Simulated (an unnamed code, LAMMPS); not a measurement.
Ladder of methods for the lattice constant a of zinc-blende ZnTe

Reference value: 6.104 Å (measured, room temperature, no zero-point or thermal correction, our sources range from 6.089 to 6.104; as tabulated in Albrecht et al. (1997), arXiv:cond-mat/9706128).

| level (code) | value (Å) |
|---|---|
| Stillinger–Weber CdTeZnSeHgS0.sw (LAMMPS) | 6.101 |
| LDA (unnamed code) | 5.995 |
| PBE (unnamed code) | (withheld) |
| PBE-D3(BJ) (unnamed code) | 6.084 |
| r²SCAN-D4 (unnamed code) | 6.088 |
| r²SCAN0 (unnamed code) | 6.107 |
| Hartree–Fock (unnamed code) | (withheld) |

### Question
What belongs in the gaps?

### Answer

- PBE (unnamed code), value (Å): 6.179
- Hartree–Fock (unnamed code), value (Å): 6.351

Differences against the reference: Stillinger–Weber CdTeZnSeHgS0.sw -0.05 %, LDA -1.79 %, PBE +1.23 %, PBE-D3(BJ) -0.33 %, r²SCAN-D4 -0.26 %, r²SCAN0 +0.05 %, Hartree–Fock +4.05 %.

Leaving aside Stillinger–Weber CdTeZnSeHgS0.sw (an empirical fit, see below): The reference is not for a static lattice or low temperature, so close values are not ranked against it. Off by more than 1.25 %, or 1.75 % on the side where a correction would as a rule narrow the miss (bounds picked here): Hartree–Fock (+4.05 %), LDA (-1.79 %).

The measured value isn't corrected to a static lattice, so vibrations enter the comparison. A static lattice is as a rule a little smaller than the measured one.  Hartree–Fock: the cell's volume is over a tenth larger than the measured one, in the same zinc-blende structure: the level's own overestimate, as it leaves out electron correlation. Cutoffs and k meshes differ between the levels. The unnamed code's density-functional and Hartree–Fock values are scalar-relativistic unless marked +SOC, with PAW data made under PBE.

Empirical potentials (Stillinger–Weber CdTeZnSeHgS0.sw) are fitted to chosen data: where that held the value shown, agreement is built in, and what lay outside the fit can be far off.

Differences are worked out from the printed values.
